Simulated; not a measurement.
**BH (triplet): correlated methods under varied settings at distance B1–H2 = 0.938 Å**

Aim: run BH (triplet) at one geometry under a spread of methods and options, and see what each costs and gives.

Computed with an electronic-structure code, Gaussian basis. Level: the settings change from run to run.

17 further runs of the same task are left out: 10 that didn't finish, 7 set aside as unsound or not needed.

## (1) The system

The geometry derives from a PBE0/def2-TZVP stationary point (not a proven minimum). One bond is set to the value named and the two fragments are kept rigid.

2 atoms, charge 0, spin multiplicity 3.

Atoms are counted from 1 here; the program's logs count them from 0.

Bond lengths: B1–H2 0.938 Å.

## (2) NEVPT4(SD)(2,4)/def2-TZVP

The input, in.yaml:

```yaml
crystal:
  periodic: [false, false, false]
  atoms:
    - {symbol: B, position_ang: [0.000000, 0.000000, 0.000000]}
    - {symbol: H, position_ang: [0.000000, 0.000000, 0.938000]}
basis:
  gaussian: {orbitals: def2-TZVP}
magnetization: {spin_polarized: false, initial_magnetization: 2}
correlation: {method: fic_nevpt4_sd, electrons: outside_noble_gas, active_space: {window: {electrons: 2, orbitals: 4}}}
scf: {lower_state_search: off}
```

Command:

```bash
> dft run in.yaml --threads 1 --pin off --events-out ev --progress --plain --max-ram 2393MiB
```

Standard output:

```text
Functional definition: HF
  name "HF"
  cite "Fock, Z. Phys. 61, 126 (1930) doi:10.1007/BF01340294"
  parent pbe
  exchange = exact_x
  correlation = 0
these checks for a lower state are left out or cut short: stability, starts, cluster_reference, orbital_swaps, neighbouring_geometries, increment
242 factors; integrals over basis functions are off by at most 1.4e-3 eV
mean field evaluation 1: about -681.0151 eV, gradient 8.7e0 eV
mean field evaluation 2: about -681.0157 eV, gradient 8.7e0 eV
mean field evaluation 4: about -682.2462 eV, gradient 7.5e-1 eV
mean field evaluation 8: about -682.2546 eV, gradient 4.6e-4 eV
mean field -682.25458571 eV, -25.0723935759 hartree, gradient 1.8e-6 eV, S^2 2.000000; 0 other end points of the search recorded, 0 dependent functions left out
reference -682.25458571 eV, -25.0723935759 hartree; 4, 2 occupied and 33, 35 virtual orbitals, 242 factors
state -682.34367530 eV, -25.0756675583 hartree
state -682.34367530 eV, -25.0756675583 hartree; corrected -683.90322779 eV, -25.1329800550 hartree
Total energy: -683.90322779 eV, -25.1329800550 hartree
Checks for a lower state left out: stability, starts, cluster_reference, orbital_swaps, neighbouring_geometries, increment
```

It took 0.72 s on 1 thread of Arm Neoverse N1, shared host.

From the report: 8 determinants; active occupations 1.00, 1.00, 0.00, 0.00.

## (3) NEVPT2(4,4)/def2-TZVP

The input, in.yaml:

```yaml
crystal:
  periodic: [false, false, false]
  atoms:
    - {symbol: B, position_ang: [0.000000, 0.000000, 0.000000]}
    - {symbol: H, position_ang: [0.000000, 0.000000, 0.938000]}
basis:
  gaussian: {orbitals: def2-TZVP, point_charges: [{charge: -1.00, position_ang: [4.733, -0.226, 0.378]}]}
magnetization: {spin_polarized: false, initial_magnetization: 2}
hamiltonian: {pseudopotentials: {relativity: scalar}}
correlation: {method: sc_nevpt2, electrons: valence, active_space: {window: {electrons: 4, orbitals: 4}}}
scf: {lower_state_search: full}
output: {forces: true}
```

The command is unchanged.

Standard output (excerpt; [...] marks lines left out):

```text
Functional definition: HF
  name "HF"
  cite "Fock, Z. Phys. 61, 126 (1930) doi:10.1007/BF01340294"
  parent pbe
[...]
242 factors; integrals over basis functions are off by at most 1.4e-3 eV
[...]
mean field -682.53376407 eV, -25.0826531917 hartree, gradient 3.8e-6 eV, S^2 2.000000; 9 other end points of the search recorded, 0 dependent functions left out
reference -682.53376407 eV, -25.0826531917 hartree; 4, 2 occupied and 33, 35 virtual orbitals, 242 factors
state -682.82791717 eV, -25.0934631188 hartree
state -682.82791717 eV, -25.0934631188 hartree; corrected -683.74396824 eV, -25.1271273745 hartree
[...]
Total energy: -683.74396824 eV, -25.1271273745 hartree
Relativity: scalar
Atom 0 at     0.000000     0.000000     0.000000 Å, force     0.056158    -0.002682   -12.357599 eV/Å
Atom 1 at     0.000000     0.000000     0.938000 Å, force     0.013525    -0.000646    12.360484 eV/Å
Dipole moment:     0.088229    -0.004213     0.061969 e Å
```

Wall time 0.69 s (1 thread of Arm Neoverse N1, shared host).

From the report: 36 determinants; active occupations 1.99, 1.00, 1.00, 0.01.

## (4) MRCISD+Q(relaxed)(2,9)/def2-SVP

The input, in.yaml:

```yaml
crystal:
  periodic: [false, false, false]
  atoms:
    - {symbol: B, position_ang: [0.000000, 0.000000, 0.000000]}
    - {symbol: H, position_ang: [0.000000, 0.000000, 0.938000]}
basis:
  gaussian: {orbitals: def2-SVP}
magnetization: {spin_polarized: false, initial_magnetization: 2}
correlation: {method: fic_mrcisd_q_relaxed, electrons: outside_noble_gas, active_space: {window: {electrons: 2, orbitals: 9}}}
scf: {lower_state_search: off}
```

Same command.

Standard output (excerpt; [...] marks lines left out):

```text
Functional definition: HF
  name "HF"
  cite "Fock, Z. Phys. 61, 126 (1930) doi:10.1007/BF01340294"
  parent pbe
[...]
197 factors; integrals over basis functions are off by at most 3.0e-4 eV
[...]
mean field -681.35408624 eV, -25.0393008310 hartree, gradient 1.8e-6 eV, S^2 2.000000; 0 other end points of the search recorded, 0 dependent functions left out
reference -681.35408624 eV, -25.0393008310 hartree; 4, 2 occupied and 15, 17 virtual orbitals, 197 factors
state -681.49867940 eV, -25.0446145316 hartree
contracted CI cycle   1: correlation 0.00000000 eV, 0.0000000000 hartree, residual 9.15e0 eV
contracted CI cycle   2: correlation -1.17247357 eV, -0.0430876091 hartree, residual 1.95e0 eV
contracted CI cycle   3: correlation -1.24750214 eV, -0.0458448580 hartree, residual 7.29e-1 eV
contracted CI cycle   4: correlation -1.25932070 eV, -0.0462791822 hartree, residual 3.19e-1 eV
contracted CI cycle   5: correlation -1.26145616 eV, -0.0463576588 hartree, residual 1.28e-1 eV
contracted CI cycle   6: correlation -1.26182010 eV, -0.0463710334 hartree, residual 6.30e-2 eV
contracted CI cycle   7: correlation -1.26191344 eV, -0.0463744634 hartree, residual 2.62e-2 eV
contracted CI cycle   8: correlation -1.26192606 eV, -0.0463749274 hartree, residual 9.45e-3 eV
contracted CI cycle   9: correlation -1.26192777 eV, -0.0463749901 hartree, residual 3.17e-3 eV
contracted CI cycle  10: correlation -1.26192795 eV, -0.0463749967 hartree, residual 9.24e-4 eV
state -681.49867940 eV, -25.0446145316 hartree; corrected -682.79347525 eV, -25.0921974013 hartree
WARN: 1 active orbitals are nearly empty or full. The corrections depend on them more than the energy does, and are more stable in an active space without them
Total energy: -682.79347525 eV, -25.0921974013 hartree
Checks for a lower state left out: stability, starts, cluster_reference, orbital_swaps, neighbouring_geometries, increment
```

Wall time 3.3 s (1 thread of Arm Neoverse N1, shared host); peak memory 0.3 GiB.

From the report: 40 determinants; active occupations 1.00, 1.00, 0.00, 0.00, 0.00, 0.00, 0.00, 0.00, 0.00. The report marks this result as in doubt.

## (5) NEVPT2(2,6)/6-31G

The input, in.yaml:

```yaml
crystal:
  periodic: [false, false, false]
  atoms:
    - {symbol: B, position_ang: [0.000000, 0.000000, 0.000000]}
    - {symbol: H, position_ang: [0.000000, 0.000000, 0.938000]}
basis:
  gaussian: {orbitals: 6-31G}
magnetization: {spin_polarized: false, initial_magnetization: 2}
correlation: {method: sc_nevpt2, electrons: outside_noble_gas, active_space: {window: {electrons: 2, orbitals: 6}}}
```

Same command.

Standard output:

```text
Functional definition: HF
  name "HF"
  cite "Fock, Z. Phys. 61, 126 (1930) doi:10.1007/BF01340294"
  parent pbe
  exchange = exact_x
  correlation = 0
158 factors; integrals over basis functions are off by at most 1.3e-4 eV
mean field evaluation 1: about -680.7298 eV, gradient 8.6e0 eV
mean field evaluation 2: about -680.7292 eV, gradient 8.6e0 eV
mean field evaluation 4: about -681.7992 eV, gradient 4.7e-1 eV
mean field evaluation 8: about -681.8023 eV, gradient 2.4e-4 eV
mean field evaluation 16: about -681.8023 eV, gradient 5.1e-5 eV
mean field -681.80229229 eV, -25.0557720996 hartree, gradient 2.2e-6 eV, S^2 2.000000; 2 other end points of the search recorded, 0 dependent functions left out
reference -681.80229229 eV, -25.0557720996 hartree; 4, 2 occupied and 7, 9 virtual orbitals, 158 factors
state -681.86115521 eV, -25.0579352720 hartree
state -681.86115521 eV, -25.0579352720 hartree; corrected -682.35617548 eV, -25.0761269311 hartree
WARN: 2 active orbitals are nearly empty or full. The corrections depend on them more than the energy does, and are more stable in an active space without them
Total energy: -682.35617548 eV, -25.0761269311 hartree
```

Wall time 0.21 s (1 thread of Arm Neoverse N1, shared host).

From the report: 12 determinants; active occupations 1.00, 1.00, 0.00, 0.00, 0.00, 0.00. The report marks this result as in doubt.

## (6) CCSD(T) on ROHF/def2-SVP

The input, in.yaml:

```yaml
crystal:
  periodic: [false, false, false]
  atoms:
    - {symbol: B, position_ang: [0.000000, 0.000000, 0.000000]}
    - {symbol: H, position_ang: [0.000000, 0.000000, 0.938000]}
basis:
  gaussian: {orbitals: def2-SVP}
magnetization: {spin_polarized: false, initial_magnetization: 2}
correlation: {method: ccsd_t, electrons: valence}
accuracy: high
output: {forces: true}
```

The command is unchanged.

Standard output (excerpt; [...] marks lines left out):

```text
Functional definition: HF
  name "HF"
  cite "Fock, Z. Phys. 61, 126 (1930) doi:10.1007/BF01340294"
  parent pbe
[...]
339 factors; integrals over basis functions are off by at most 2.4e-9 eV
[...]
mean field -681.35409894 eV, -25.0393012976 hartree, gradient 2.1e-8 eV, S^2 2.000000; 2 other end points of the search recorded, 0 dependent functions left out
1 core orbitals not correlated: weight in the atoms' cores, before any rotation towards them, 1.000 or more for the frozen orbitals, at most 0.000 for the correlated occupied ones
reference -681.35409894 eV, -25.0393012976 hartree; 3, 1 occupied and 15, 17 virtual orbitals, 339 factors
second order -1.04772037 eV of doubles, -0.01889747 eV of singles
cycle   1  -1.30603474 eV  change   -2.4e-1 eV  update   3.3e-2
[...]
cycle  18  -1.40145948 eV  change   1.2e-10 eV  update  1.7e-10
perturbative correction -0.01610020 eV, -0.0005916714 hartree
[...]
Total energy: -682.77165862 eV, -25.0913956550 hartree
Atom 0 at     0.000000     0.000000     0.000000 Å, force    -0.000000     0.000000   -13.267616 eV/Å
Atom 1 at     0.000000     0.000000     0.938000 Å, force     0.000000    -0.000000    13.267616 eV/Å
Dipole moment:    -0.000000    -0.000000     0.054789 e Å
```

It took 0.66 s on 1 thread of Arm Neoverse N1, shared host.

From the report: correlation -1.4176 eV; T1 0.014; largest double amplitude 0.05.

## (7) MP2 on UHF/aug-cc-pVDZ

The input, in.yaml:

```yaml
crystal:
  periodic: [false, false, false]
  atoms:
    - {symbol: B, position_ang: [0.000000, 0.000000, 0.000000]}
    - {symbol: H, position_ang: [0.000000, 0.000000, 0.938000]}
basis:
  gaussian: {orbitals: aug-cc-pVDZ}
magnetization: {spin_polarized: true, initial_magnetization: 2}
correlation: {method: mp2, electrons: outside_noble_gas}
accuracy: high
```

Same command.

Standard output:

```text
Functional definition: HF
  name "HF"
  cite "Fock, Z. Phys. 61, 126 (1930) doi:10.1007/BF01340294"
  parent pbe
  exchange = exact_x
  correlation = 0
524 factors; integrals over basis functions are off by at most 2.9e-9 eV
mean field evaluation 1: about -681.1571 eV, gradient 7.5e0 eV
mean field evaluation 2: about -681.1580 eV, gradient 7.5e0 eV
mean field evaluation 4: about -682.0262 eV, gradient 9.8e-1 eV
mean field evaluation 8: about -682.0478 eV, gradient 1.6e-3 eV
mean field evaluation 16: about -682.0560 eV, gradient 1.8e-1 eV
mean field evaluation 32: about -682.0478 eV, gradient 2.4e-7 eV
mean field -682.04782765 eV, -25.0647953576 hartree, gradient 5.2e-9 eV, S^2 2.002215; 3 other end points of the search recorded, 0 dependent functions left out
1 core orbitals not correlated: weight in the atoms' cores, before any rotation towards them, 1.000 or more for the frozen orbitals, at most 0.000 for the correlated occupied ones
reference -682.04782765 eV, -25.0647953576 hartree; 3, 1 occupied and 28, 30 virtual orbitals, 524 factors
second order -1.07598031 eV of doubles, -0.00000000 eV of singles
Total energy: -683.12380796 eV, -25.1043369045 hartree
```

Wall time 0.36 s (1 thread of Arm Neoverse N1, shared host).

From the report: ⟨S²⟩ of the determinant 2.002 (pure triplet: 2.00).

## (8) MRCISD+Q(4,7)/6-31G*

The input, in.yaml:

```yaml
crystal:
  periodic: [false, false, false]
  atoms:
    - {symbol: B, position_ang: [0.000000, 0.000000, 0.000000]}
    - {symbol: H, position_ang: [0.000000, 0.000000, 0.938000]}
basis:
  gaussian: {orbitals: "6-31G*", fitting: {mean_field: def2-universal-jkfit}}
magnetization: {spin_polarized: false, initial_magnetization: 2}
hamiltonian: {pseudopotentials: {relativity: scalar}}
correlation: {method: fic_mrcisd_q, electrons: valence, active_space: {window: {electrons: 4, orbitals: 7}}}
accuracy: high
```

Launched as before.

Standard output (excerpt; [...] marks lines left out):

```text
Functional definition: HF
  name "HF"
  cite "Fock, Z. Phys. 61, 126 (1930) doi:10.1007/BF01340294"
  parent pbe
[...]
93 factors; integrals over basis functions are off by at most 7.6e-2 eV
[...]
mean field -682.11051352 eV, -25.0670990209 hartree, gradient 1.3e-8 eV, S^2 2.000000; 2 other end points of the search recorded, 0 dependent functions left out
reference -682.11051352 eV, -25.0670990209 hartree; 4, 2 occupied and 13, 15 virtual orbitals, 93 factors
state -682.86389406 eV, -25.0947852450 hartree
contracted CI cycle   1: correlation 0.00000000 eV, 0.0000000000 hartree, residual 5.31e0 eV
contracted CI cycle   2: correlation -0.43153560 eV, -0.0158586410 hartree, residual 1.32e0 eV
contracted CI cycle   3: correlation -0.45694268 eV, -0.0167923337 hartree, residual 3.02e-1 eV
contracted CI cycle   4: correlation -0.45818408 eV, -0.0168379542 hartree, residual 6.89e-2 eV
contracted CI cycle   5: correlation -0.45825060 eV, -0.0168403990 hartree, residual 1.56e-2 eV
contracted CI cycle   6: correlation -0.45825392 eV, -0.0168405209 hartree, residual 3.38e-3 eV
contracted CI cycle   7: correlation -0.45825406 eV, -0.0168405261 hartree, residual 6.93e-4 eV
contracted CI cycle   8: correlation -0.45825407 eV, -0.0168405264 hartree, residual 1.58e-4 eV
contracted CI cycle   9: correlation -0.45825407 eV, -0.0168405264 hartree, residual 3.70e-5 eV
contracted CI cycle  10: correlation -0.45825407 eV, -0.0168405264 hartree, residual 8.43e-6 eV
state -682.86389406 eV, -25.0947852450 hartree; corrected -683.32605214 eV, -25.1117692412 hartree
Total energy: -683.32605214 eV, -25.1117692412 hartree
Relativity: scalar
```

It took 1.1 s on 1 thread of Arm Neoverse N1, shared host.

From the report: 128 determinants; active occupations 1.98, 1.00, 1.00, 0.01, 0.01, 0.01, 0.00.

## (9) BCCD(T)/pcseg-2

The input, in.yaml:

```yaml
crystal:
  periodic: [false, false, false]
  atoms:
    - {symbol: B, position_ang: [0.000000, 0.000000, 0.000000]}
    - {symbol: H, position_ang: [0.000000, 0.000000, 0.938000]}
basis:
  gaussian: {orbitals: pcseg-2, point_charges: [{charge: -0.50, position_ang: [4.092, 0.670, 0.640]}]}
magnetization: {spin_polarized: true, initial_magnetization: 2}
hamiltonian: {xc: {name: PBE0}}
correlation: {method: bccd_t, electrons: outside_noble_gas}
output: {forces: true}
```

The command is unchanged.

Standard output (excerpt; [...] marks lines left out):

```text
Functional definition: PBE0
  name "PBE0"
  cite "Adamo & Barone, J. Chem. Phys. 110, 6158 (1999) doi:10.1063/1.478522"
  cite "Perdew, Burke & Ernzerhof, Phys. Rev. Lett. 77, 3865 (1996) doi:10.1103/PhysRevLett.77.3865"
  parent pbe
[...]
256 factors; integrals over basis functions are off by at most 1.3e-3 eV
[...]
mean field -684.95200798 eV, -25.1715220161 hartree, gradient 2.8e-6 eV, S^2 2.000988; 2 other end points of the search recorded, 0 dependent functions left out
1 core orbitals not correlated: weight in the atoms' cores, before any rotation towards them, 1.000 or more for the frozen orbitals, at most 0.000 for the correlated occupied ones
reference -682.23878731 eV, -25.0718129956 hartree; 3, 1 occupied and 40, 42 virtual orbitals, 256 factors
second order -1.36974690 eV of doubles, -0.03485458 eV of singles
cycle   1  -1.63490947 eV  change   -2.3e-1 eV  update   3.1e-2
[...]
cycle   6  -1.71851638 eV  change   -1.7e-8 eV  update   3.9e-8
perturbative correction -0.02746764 eV, -0.0010094171 hartree
[...]
Total energy: -683.98477133 eV, -25.1359767247 hartree
Atom 0 at     0.000000     0.000000     0.000000 Å, force     0.044345     0.007261   -11.990067 eV/Å
Atom 1 at     0.000000     0.000000     0.938000 Å, force     0.000916     0.000150    11.996936 eV/Å
Dipole moment:     0.046989     0.007694     0.059646 e Å
```

It took 5.5 s on 1 thread of Arm Neoverse N1, shared host.

From the report: ⟨S²⟩ of the determinant 2.001 (pure triplet: 2.00); correlation -1.7460 eV; largest double amplitude 0.03.

## (10) CISD/def2-mTZVP

The input, in.yaml:

```yaml
crystal:
  periodic: [false, false, false]
  atoms:
    - {symbol: B, position_ang: [0.000000, 0.000000, 0.000000]}
    - {symbol: H, position_ang: [0.000000, 0.000000, 0.938000]}
basis:
  gaussian: {orbitals: def2-mTZVP}
magnetization: {spin_polarized: false, initial_magnetization: 2}
correlation: {active_space: {ras: {orbitals: [1, 2, 18], electrons: 4, max_holes: 2, max_particles: 2}, fixed_orbitals: true}}
```

The command is unchanged.

Standard output:

```text
Functional definition: HF
  name "HF"
  cite "Fock, Z. Phys. 61, 126 (1930) doi:10.1007/BF01340294"
  parent pbe
  exchange = exact_x
  correlation = 0
210 factors; integrals over basis functions are off by at most 1.1e-3 eV
mean field evaluation 1: about -680.9854 eV, gradient 8.8e0 eV
mean field evaluation 2: about -680.9861 eV, gradient 8.8e0 eV
mean field evaluation 4: about -682.2038 eV, gradient 6.8e-1 eV
mean field evaluation 8: about -682.2093 eV, gradient 3.7e-4 eV
mean field evaluation 16: about -682.2093 eV, gradient 1.8e-3 eV
mean field -682.20927742 eV, -25.0707285271 hartree, gradient 4.9e-6 eV, S^2 2.000000; 2 other end points of the search recorded, 0 dependent functions left out
reference -682.20927742 eV, -25.0707285271 hartree; 4, 2 occupied and 18, 20 virtual orbitals, 210 factors
state -683.45143945 eV, -25.1163771399 hartree
Total energy: -683.45143945 eV, -25.1163771399 hartree
```

It took 0.63 s on 1 thread of Arm Neoverse N1, shared host.

From the report: 1,256 determinants.

## (11) All runs side by side

 † marks a result that the program doubts.

| level | correlated | functions | energy (eV) | time |
| --- | --- | --- | --- | --- |
| NEVPT4(SD)(2,4)/def2-TZVP | outside noble gas | 37 | -683.9032 | 0.72 s |
| NEVPT2(4,4)/def2-TZVP (beside a point charge, relativity set) | valence | 37 | -683.7440 | 0.69 s |
| MRCISD+Q(relaxed)(2,9)/def2-SVP † | outside noble gas | 19 | -682.7935 | 3.3 s |
| NEVPT2(2,6)/6-31G † | outside noble gas | 11 | -682.3562 | 0.21 s |
| CCSD(T) on ROHF/def2-SVP | valence | 19 | -682.7717 | 0.66 s |
| MP2 on UHF/aug-cc-pVDZ | outside noble gas | 32 | -683.1238 | 0.36 s |
| MRCISD+Q(4,7)/6-31G* (relativity set) | valence | 17 | -683.3261 | 1.1 s |
| BCCD(T)/pcseg-2 (beside a point charge, on PBE0 orbitals) | outside noble gas | 44 | -683.9848 | 5.5 s |
| CISD/def2-mTZVP | outside noble gas | 22 | -683.4514 | 0.63 s |

## (12) Outcome

```
quantity                                                             value
    runs                                                                 9
quickest                                       NEVPT2(2,6)/6-31G †, 0.21 s
 slowest  BCCD(T)/pcseg-2 (beside a point charge, on PBE0 orbitals), 5.5 s
```

**Reading.** Total energies in different bases, with other cores or another treatment of relativity can't be set against each other. BCCD(T)/pcseg-2 (beside a point charge, on PBE0 orbitals) took 26 times as long as NEVPT2(2,6)/6-31G †; the jobs differ in more than the method.
